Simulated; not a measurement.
# Property card for Ni

Ni:
```yaml
crystal:
  lattice:
    - [0.00000, 1.75944, 1.75944]
    - [1.75944, 0.00000, 1.75944]
    - [1.75944, 1.75944, 0.00000]
  atoms:
    - { symbol: Ni, position: [0.00000, 0.00000, 0.00000] }
```

Space group Fm-3m (No. 225), fcc (Cu type); conventional cell a = 3.5189 Å, b = 3.5189 Å, c = 3.5189 Å, α = 90.00°, β = 90.00°, γ = 90.00°.

Method: DFT-PBE with PAW potentials. Geometry: relaxed at this level of theory. Other levels are named where they apply.

### Cell and energy

| Property | Result |
|---|---|
| Volume per atom | 10.89 Å³ |
| Density | 8.95 g/cm³ |

### Electronic structure

| Property | Result |
|---|---|
| Electronic character | metallic (no gap) |
| Density of states at the Fermi level | 1.7 states/eV per atom (mean over ±0.08 eV) |

### Magnetism

| Item | Value |
|---|---|
| Magnetic order | ferromagnetic |
| Net moment | 0.64 μB per atom |

### Mechanics

| Quantity | Value |
|---|---|
| Bulk modulus (Birch–Murnaghan fit) | 199 GPa |
| Pressure derivative B′ | 4.9 |

Measured values beside these (the calculation is for a static lattice, so differences also hold thermal and zero-point effects unless the basis says static lattice):

| quantity | measured | PBE | basis and source |
|---|---|---|---|
| a (Å) | 3.508 | 3.519 | static lattice; 0 K; static lattice: zero-point anharmonic expansion removed; as given in Daniel Mejia-Rodriguez, S. B. Trickey, Physical review. B. (2018), arXiv:1807.09216 |
| B₀ (GPa) | 192 | 199 | static lattice; 0 K; 0 K value with the zero-point phonon effect removed; as given in Daniel Mejia-Rodriguez, S. B. Trickey, Physical review. B. (2018), arXiv:1807.09216 |

Symmetry was held in the PBE relaxation. The run started spin-polarised. Spin order of the final state: ferromagnetic, chosen from 3 collinear starts compared on coarse meshes (ties went to the first, and starts can fall back to one state), not a proven ground state. Textbook magnetic order: ferromagnetic.

Potentials: the earlier of the program's two PAW sets.
